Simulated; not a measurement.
**Rb: computed property card**

Rb:
```xyz
1
Lattice="-2.7791 2.7791 2.7791 2.7791 -2.7791 2.7791 2.7791 2.7791 -2.7791" Properties=species:S:1:pos:R:3 pbc="T T T"
Rb     0.0000     0.0000     0.0000
```

Space group Im-3m (No. 229), bcc (W type); conventional cell a = b = c = 5.5582 Å, α = β = γ = 90.00°.

Method: plane-wave PAW PBE+D3(BJ). Structure relaxed to zero pressure with the same functional. Other levels are named where they apply.

Cell and energy:

| Item | Value |
|---|---|
| Volume per atom | 85.86 Å³ |
| Density | 1.65 g/cm³ |

Electronic structure:

| Property | Result |
|---|---|
| Electronic character | metallic (no gap) |
| Density of states at the Fermi level | 0.90 states/eV per atom (mean over ±0.08 eV) |

Mechanics:

| Quantity | Value |
|---|---|
| Bulk modulus (Birch–Murnaghan fit) | 3.2 GPa |
| Pressure derivative B′ | 3.7 |
| Elastic constants (relaxed ions, GPa) | C11 = 3.5, C12 = 2.9, C44 = 2.3 |
| Mechanical stability | stable (all eigenvalues of C positive) |
| Hill bulk and shear moduli | 3.1 and 1.0 GPa |
| Young's modulus | 2.8 GPa |
| Poisson's ratio | 0.35 |
| Debye temperature from the elastic constants | 60.2 K |

Measured values beside these (the calculation is for a static lattice, so differences also hold thermal and zero-point effects unless the basis says static lattice):

| quantity | measured | PBE+D3(BJ) | basis and source |
|---|---|---|---|
| a (Å) | 5.576 | 5.558 | static lattice; 0 K; as given in Gábor I. Csonka, John P. Perdew, Adrienn Ruzsinszky et al., Physical Review B (2009), arXiv:0903.4037 |
| B₀ (GPa) | 2.9 | 3.2 | static lattice; 0 K; corrected for temperature and zero-point phonon effects; sources disagree; as given in H. Levämäki, M. P. J. Punkkinen, K. Kokko et al., Physical Review B (2014), arXiv:1402.3671 |
| C11 (GPa) | 3.4 | 3.5 | temperature not stated; as given in arXiv:1601.06701 |
| C12 (GPa) | 2.9 | 2.9 | temperature not stated; as given in arXiv:1601.06701 |
| C44 (GPa) | 2.2 | 2.3 | temperature not stated; as given in arXiv:1601.06701 |

The cell was relaxed with PBE+D3(BJ) under the symmetry of its start. The pairwise dispersion correction was not fitted to metals. As this level gives no gap, shear constants depend on the k-mesh and smearing (Fermi–Dirac, 0.1 eV here). Spin–orbit coupling is left out wherever it is not named.

Potentials: the later of the program's two PAW sets.
